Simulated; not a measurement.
**Question.** BN (zinc blende, space group No. 216) is relaxed with the unnamed program at the HSE06 level (PAW). What lattice parameters of the conventional cell result?

**Answer.** a = 3.596 Å.

**Question.** Is it a metal or does it have a gap at this level?

**Answer.** A gap of 5.80 eV, indirect.

Measured, for comparison: gap (eV) 6.20 [room temperature; 300 K; as given in arXiv:1206.3780] against 5.80; a (Å) 3.593 [static lattice; 0 K; as given in Tamar Goldzak, Xiao Wang, Hong-Zhou Ye et al., The Journal of Chemical Physics (2022), arXiv:2208.04865] against 3.596. The calculation is for a static lattice.

Space group F-43m (zinc blende). The cell was relaxed with HSE06 under the symmetry of its start. The hybrid was solved on a coarse mesh, the path and, where they were found, the r²SCAN edge points; its band edges are the extreme levels among these.

Potentials: the earlier of the program's two PAW sets. The files were generated under PBE; for other functionals the program regenerates the frozen cores, and for LDA and PBEsol the local potential too.
